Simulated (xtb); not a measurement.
# C5H8 (SMILES C1CC2CC12) at GFN2-xTB

Wanted: vibrational wavenumbers of C5H8. 

The results are computed with xtb 6.7.1 later snapshot.

1 further run of the same task is left out (set aside as unsound or not needed).

**What was measured.**

From NIST CCCBDB, for the gas: dipole moment 0.26 D.

The runs below are set against these values where they give the same quantity.

## Step 1: The system as given

The species is C5H8 (13 atoms), meant as a singlet with charge 0. As SMILES, `C1CC2CC12`. Geometry: optimised at GFN2-xTB.

Bond lengths: C1–C2 1.544 Å, C2–C3 1.523 Å, C3–C4 1.496 Å, C1–C5 1.523 Å, C3–C5 1.507 Å, C4–C5 1.496 Å, C1–H6 1.090 Å, C1–H7 1.088 Å, C2–H8 1.088 Å, C2–H9 1.090 Å, C3–H10 1.078 Å, C4–H11 1.080 Å, C4–H12 1.081 Å, C5–H13 1.078 Å. Some angles: C1–C2–C3 89.3°, C2–C1–C5 89.3°, C2–C3–C4 109.2°, C2–C3–C5 90.7°, C4–C3–C5 59.8°, C3–C4–C5 60.5°, C1–C5–C3 90.7°, C1–C5–C4 109.2°, C3–C5–C4 59.8°, C1–C2–H8 113.0°.

## Step 2: Vibrational wavenumbers at GFN2-xTB

geom.xyz reads:

```xyz
13
start
C     -0.796312     0.698930    -0.638320
C     -0.913174    -0.792948    -0.259639
C      0.184777    -0.596631     0.777722
C      1.417052    -0.085725     0.099579
C      0.298859     0.859734     0.408054
H     -0.491243     0.908683    -1.663701
H     -1.696335     1.266446    -0.412592
H     -1.877545    -1.046901     0.174602
H     -0.680385    -1.505926    -1.050804
H      0.207745    -1.071206     1.745069
H      2.303136     0.000138     0.711299
H      1.616481    -0.361682    -0.926055
H      0.426944     1.727098     1.034778
```

Run with:

```
$ xtb geom.xyz --ptb --hess --raman > geom.out 2> xtb.err
```

What it wrote:

```text
* xtb version 6.7.1
[...]
          :  # basis functions                  28          :
[...]
          :  # electrons                        28          :
[...]
          :  Hamiltonian                  GFN2-xTB          :
[...]
          :  net charge                          0          :
          :  unpaired electrons                  0          :
[...]
   *** convergence criteria satisfied after 9 iterations ***
[...]
         ::                     SUMMARY                     ::
         :::::::::::::::::::::::::::::::::::::::::::::::::::::
         :: total energy             -14.734693890274 Eh    ::
         :: gradient norm              0.000016593391 Eh/a0 ::
         :: HOMO-LUMO gap              8.865570944524 eV    ::
         ::.................................................::
         :: SCC energy               -14.965187465700 Eh    ::
         :: -> isotropic ES            0.001901972540 Eh    ::
         :: -> anisotropic ES          0.002749567016 Eh    ::
         :: -> anisotropic XC          0.009346182300 Eh    ::
         :: -> dispersion             -0.006701205503 Eh    ::
         :: repulsion energy           0.230493575426 Eh    ::
         :: add. restraining           0.000000000000 Eh    ::
         :: total charge              -0.000000000000 e     ::
         :::::::::::::::::::::::::::::::::::::::::::::::::::::
[...]
        14        2.0000           -0.3902981             -10.6206 (HOMO)
        15                         -0.0644942              -1.7550 (LUMO)
[...]
     #   Z          covCN         q      C6AA      α(0)
     1   6          4.006    -0.057    21.526     6.591
     2   6          4.006    -0.057    21.526     6.591
     3   6          4.056    -0.027    20.964     6.504
     4   6          3.820    -0.068    21.778     6.641
     5   6          4.056    -0.027    20.964     6.504
     6   1          0.925     0.030     2.587     2.515
     7   1          0.925     0.032     2.557     2.500
     8   1          0.925     0.032     2.557     2.500
     9   1          0.925     0.030     2.587     2.515
    10   1          0.926     0.022     2.699     2.569
    11   1          0.926     0.031     2.566     2.505
    12   1          0.926     0.036     2.509     2.477
    13   1          0.926     0.022     2.699     2.569
[...]
     #   Z sym  total        # sym  WBO       # sym  WBO       # sym  WBO
 ---------------------------------------------------------------------------
     1   6      3.993 --     2      1.002     5      1.001     7      0.981
                             6      0.979
     2   6      3.993 --     1      1.002     3      1.001     8      0.981
                             9      0.979
     3   6      3.934 --     2      1.001     4      0.975    10      0.973
                             5      0.957
     4   6      3.946 --    11      0.980    12      0.977     3      0.975
                             5      0.975
     5   6      3.934 --     1      1.001     4      0.975    13      0.973
                             3      0.957
     6   1      0.999 --     1      0.979
     7   1      0.999 --     1      0.981
     8   1      0.999 --     2      0.981
[...]
molecular dipole:
                 x           y           z       tot (Debye)
 q only:       -0.031      -0.009      -0.046
   full:       -0.033       0.008       0.022       0.104
molecular quadrupole (traceless):
[...]
 projected vibrational frequencies (cm⁻¹)
eigval :       -0.00    -0.00    -0.00    -0.00     0.00     0.00
eigval :      283.36   423.52   716.15   806.08   853.69   859.75
eigval :      924.43   945.97   985.73  1011.37  1034.26  1041.03
eigval :     1063.82  1075.31  1116.30  1117.04  1177.55  1198.25
eigval :     1231.87  1245.46  1271.30  1373.99  1469.99  1472.06
eigval :     1492.85  2975.53  2987.38  3012.71  3023.16  3068.73
eigval :     3083.01  3085.58  3101.00
 reduced masses (amu)
[...]
         ::                  THERMODYNAMIC                  ::
         :::::::::::::::::::::::::::::::::::::::::::::::::::::
         :: total free energy         -14.646372548275 Eh   ::
         ::.................................................::
         :: total energy              -14.734693890278 Eh   ::
         :: zero point energy           0.115111783340 Eh   ::
         :: G(RRHO) w/o ZPVE           -0.026790441336 Eh   ::
         :: G(RRHO) contrib.            0.088321342003 Eh   ::
         :::::::::::::::::::::::::::::::::::::::::::::::::::::
[...]
          | TOTAL ENERGY              -14.734693890278 Eh   |
          | TOTAL ENTHALPY            -14.614330477796 Eh   |
          | TOTAL FREE ENERGY         -14.646372548275 Eh   |
          | GRADIENT NORM               0.000016550431 Eh/α |
[...]
```

Standard error:

```text
normal termination of xtb
```

Wall time 3.8 s (1 thread of Arm Neoverse V1, shared host).

## Step 3: Outcome

At GFN2-xTB:

```
                      quantity          value
                  total energy   -14.73469 Eh
                 dipole moment         0.10 D
                   HOMO energy      -10.62 eV
                   LUMO energy       -1.75 eV
                 HOMO–LUMO gap        8.87 eV
             dispersion energy  -17.59 kJ/mol
mean polarisability (D4 model)     53.0 bohr³
    lowest harmonic wavenumber       283 cm⁻¹
   highest harmonic wavenumber      3101 cm⁻¹
             zero-point energy   302.2 kJ/mol
```

All 33 modes are real, so the shape is a minimum at this level. Mulliken charges run from -0.07 on C4 to +0.04 on H12. Experiment gives 0.26 D for the dipole moment (NIST CCCBDB), so the computed value is 0.16 D (60 %) too low.
